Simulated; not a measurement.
In the unnamed program at the r²SCAN level (PAW), PtS in the tetragonal phase (P4_2/mmc; Pt on 2c, S on 2e) relaxes to a = 3.496 Å, c = 6.111 Å. Pt has 4 nearest neighbours from 2.32 Å (square planar); S has 4 nearest neighbours from 2.32 Å (tetrahedral). Against the elements it lies at -0.55 eV/atom, with no fitted shifts.

It is gapped at this level: 0.78 eV (direct). The valence maximum lies at M and the conduction minimum at M.

Measured, for comparison: gap (eV) 0.80 [room temperature; as given in M. J. van Setten, M. Giantomassi, X. Gonze et al., Physical review. B. (2017), arXiv:1709.07349] against 0.78 (no spin–orbit coupling). The calculation is for a static lattice.

The first step of the workflow began from a Materials Project structure, measured or hypothetical; the Crystallography Open Database files this formula in space group No. 131, but the cells were not matched. Its standing as an ambient phase is unchecked. The cell was relaxed with r²SCAN under the symmetry of its start; whether a distortion lowers the energy is not shown. No spin polarisation was allowed. The references are the lowest solids computed at this level, not always the standard phases. Scalar-relativistic: spin–orbit coupling is off unless named, which matters more the heavier the elements.

Potentials: the earlier of the program's two PAW sets. The files were generated under PBE; for other functionals the program regenerates the frozen cores, and for LDA and PBEsol the local potential too.
